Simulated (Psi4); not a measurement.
# H2O2 (hydrogen peroxide) at wB97M-V/def2-TZVPP

Aim: the energy change on altering one bond length of H2O2 (hydrogen peroxide) at wB97M-V/def2-TZVPP, from 2 runs. 

Program for the calculation: Psi4 1.11.

**Experimental background.**

Hydrogen peroxide is a twisted chain in which a single O–O bond joins two hydroxyl groups turned out of a common plane. In the gas the O–O bond is 1.4518 ± 0.0006 Å long and the O–H bond 0.962 ± 0.001 Å, with an H–O–O angle of 100.0 ± 0.1° and a dihedral angle of 113.7 ± 0.2° [2]. These are equilibrium parameters, fitted to the rotational constants of HOOH, HOOD and DOOD after coupled-cluster corrections for vibration [2]. They can be compared directly with a computed minimum, though they are not wholly independent of theory.

The measured rotational constants describe the vibrating molecule. For the ground state of HOOH, A, B and C are 301730.35, 26168.41 and 25158.11 MHz, and for DOOD 165084.51, 23328.73 and 22018.50 MHz, all quoted from earlier work [2]. Vibrational averaging places them below the constants of the static equilibrium structure, so a calculation at the minimum should give larger ones.

The two hydroxyl groups can also tunnel through the trans barrier between mirror-image forms, which splits the ground state. In HOOD, studied by submillimetre and far-infrared spectroscopy in a flowing gas of mixed isotopologues at room temperature, the splitting is 173461.54 ± 0.02 MHz [2], or roughly 6 cm⁻¹. The fit includes interaction between the two sublevels and gives each its own constants: A, B and C are 212836.71, 24848.38 and 23397.99 MHz in the lower, and 212665.34, 24812.97 and 23447.92 MHz in the upper, with fit uncertainties below 0.1 MHz [2]. A static calculation has no such splitting; it appears only when the torsional motion is solved on the potential. It also depends strongly on isotope, and in HOOH is roughly twice as large.

The infrared bands belong to H₂O₂ in ices and are doubtful as frequencies of the free molecule. After electron-irradiated water ice had been warmed to 170 K and most of the water had sublimed, the residue showed the asymmetric bend at 1389 cm⁻¹, the symmetric bend at 1454 cm⁻¹ and their combination at 2848 cm⁻¹ [3]. In the crystalline water ice at 12 K the combination band lay at 2851 ± 2 cm⁻¹ and was about 45 cm⁻¹ wide [3]. Hydrogen bonding stiffens the bends, the asymmetric one most, and so puts them well above their gas-phase positions. H₂¹⁸O₂, formed at 10 K in an ice grown from acetylene, ¹⁸O₂ and hydrogen atoms, absorbed at 832 and 1384 cm⁻¹ in reflection–absorption spectra [1]; the lower band is probably the O–O stretch.

Sources

[1] "Formation of complex molecules in translucent clouds: Acetaldehyde, vinyl alcohol, ketene, and ethanol via nonenergetic processing of C2H2 ice" (2020, arXiv:2002.06971)
[2] "Accidental Interaction in the Torsional Spectrum of Singly Deuterated Hydrogen Peroxide HOOD" (2021, arXiv:2105.09186)
[3] "Formation of Hydrogen, Oxygen, and Hydrogen Peroxide in Electron Irradiated Crystalline Water Ice" (2005, arXiv:astro-ph/0511548)

The runs below aren't set against these values.

### Step 1. The system as given

H2O2 has 4 atoms, charge 0, and is taken as a singlet. SMILES: `OO`. The shape is that of a PBE0-D4/def2-TZVP optimisation.

Bond lengths: O1–O2 1.426 Å, O1–H3 0.965 Å, O2–H4 0.965 Å. Angles: O1–O2–H4 101.1°, O2–O1–H3 101.1°.

### Step 2. The energy at wB97M-V/def2-TZVPP

Contents of h2o2.in:

```
memory 1600 mb

molecule {
  0 1
  O     -0.486800    -0.581100     0.030600
  O      0.048300     0.728400     0.206900
  H      0.186400    -1.117000     0.467400
  H      0.252100     0.969800    -0.704900
  units angstrom
  symmetry c1
}

set {
  basis def2-TZVPP
  puream true
  e_convergence 1e-09
  d_convergence 1e-08
  scf_type pk
  dft_radial_points 99
  dft_spherical_points 590
}

result, w = energy("wb97m-v", return_wfn=True)
print_variables()
```

Run with:

```console
$ psi4 -i h2o2.in -o h2o2.out -n 1
```

h2o2.out, cut to the lines that bear on the results:

```text
[...]
  Running in c1 symmetry.
[...]
  Nuclear repulsion =   37.283118773714371
[...]
  Multiplicity = 1
[...]
  Nalpha       = 9
  Nbeta        = 9
[...]
    Number of basis functions: 90
[...]
   @RKS iter   1:  -151.49136255203925   -5.28063e-01   5.01376e-03 DIIS/ADIIS
[...]
   @RKS iter  12:  -151.57112393992077   -9.94760e-13   1.90482e-09 DIIS
[...]
    Orbital Energies [Eh]
    ---------------------
    Doubly Occupied:
       1A    -19.390064     2A    -19.390048     3A     -1.260234
       4A     -1.024529     5A     -0.648015     6A     -0.611292
       7A     -0.538162     8A     -0.431431     9A     -0.392754
[...]
  @RKS Final Energy:  -151.57112393992077
   => Energetics <=
    Nuclear Repulsion Energy =             37.2831187737143708
    One-Electron Energy =                -282.2746790020548247
    Two-Electron Energy =                 106.2398705279381232
    DFT Exchange-Correlation Energy =     -12.8944423508180606
    Empirical Dispersion Energy =           0.0000000000000000
    VV10 Nonlocal Energy =                  0.0750081112995976
    Total Energy =                       -151.5711239399207670
[...]
 Multipole Moments:
 ------------------------------------------------------------------------------------
     Multipole            Electronic (a.u.)      Nuclear  (a.u.)        Total (a.u.)
 ------------------------------------------------------------------------------------
 L = 1.  Multiply by 2.5417464519 to convert [e a0] to [Debye]
 Dipole X            :         -0.1755565            0.7731780            0.5976215
 Dipole Y            :          0.0589708           -0.2596362           -0.2006654
 Dipole Z            :          0.0950986           -0.4187680           -0.3236694
 Magnitude           :                                                    0.7086465
[...]
```

Run time: 53 s. Hardware: 1 thread of AMD EPYC 7R43 (Zen 3), shared host; peak memory 0.86 GiB.

### Step 3. The distorted shape at the same level

Contents of h2o2.in:

```
memory 1600 mb

molecule molecule1 {
  O
  O 1 1.425554
  H 1 1.737 2 101.08667
  H 2 0.964981 1 101.08205 3 113.39132
  symmetry c1
}

set {
  basis                def2-TZVPP
  puream               true
  e_convergence        1e-09
  d_convergence        1e-08
  scf_type             pk
  dft_radial_points    99
  dft_spherical_points 590
}

energy_value = energy('wb97m-v')
```

Run with:

```console
$ psi4 -i h2o2.in -o h2o2.out -n 1
```

h2o2.out, cut to the lines that bear on the results:

```text
[...]
  Running in c1 symmetry.
[...]
  Nuclear repulsion =   34.752692189032253
[...]
  Multiplicity = 1
[...]
  Nalpha       = 9
  Nbeta        = 9
[...]
    Number of basis functions: 90
[...]
   @RKS iter   1:  -151.27220379467971   -6.18960e-01   5.91741e-03 ADIIS/DIIS
[...]
   @RKS iter  14:  -151.43364255683173   -3.18323e-12   3.78281e-09 DIIS
[...]
    Orbital Energies [Eh]
    ---------------------
    Doubly Occupied:
       1A    -19.424117     2A    -19.400335     3A     -1.243648
       4A     -0.978143     5A     -0.628487     6A     -0.554182
       7A     -0.530910     8A     -0.410190     9A     -0.376076
[...]
  @RKS Final Energy:  -151.43364255683173
   => Energetics <=
    Nuclear Repulsion Energy =             34.7526921890322527
    One-Electron Energy =                -277.3100204286135977
    Two-Electron Energy =                 103.7865706724514183
    DFT Exchange-Correlation Energy =     -12.7378166879838162
    Empirical Dispersion Energy =           0.0000000000000000
    VV10 Nonlocal Energy =                  0.0749316982820361
    Total Energy =                       -151.4336425568316997
[...]
 Multipole Moments:
 ------------------------------------------------------------------------------------
     Multipole            Electronic (a.u.)      Nuclear  (a.u.)        Total (a.u.)
 ------------------------------------------------------------------------------------
 L = 1.  Multiply by 2.5417464519 to convert [e a0] to [Debye]
 Dipole X            :          0.1738710           -0.7662649           -0.5923939
 Dipole Y            :         -0.7897541            1.1713346            0.3815804
 Dipole Z            :          0.2491863           -0.1309472            0.1182391
 Magnitude           :                                                    0.7145031
[...]
```

It took 59 s on 1 thread of AMD EPYC 7R43 (Zen 3), shared host; peak memory 1 GiB.

### Step 4. Outcome

Level: wB97M-V/def2-TZVPP.

```
                                                         quantity          value
                                        first shape: total energy  -151.57112 Eh
                                       first shape: dipole moment         1.80 D
                                         first shape: HOMO energy      -10.69 eV
                                         first shape: LUMO energy        2.41 eV
                                       first shape: HOMO–LUMO gap       13.10 eV
                                    distorted shape: total energy  -151.43364 Eh
                                   distorted shape: dipole moment         1.82 D
                                     distorted shape: HOMO energy      -10.23 eV
                                     distorted shape: LUMO energy       -1.43 eV
                                   distorted shape: HOMO–LUMO gap        8.80 eV
energy change with the O1–H3 bond stretched from 0.965 to 1.737 Å       3.741 eV
```

In words: With the O1–H3 bond stretched from 0.965 to 1.737 Å the energy rises by 3.74 eV (361 kJ/mol). The first shape isn't relaxed at this level, so the change isn't measured from a minimum. A restricted reference can't describe the breaking bond well at this length.
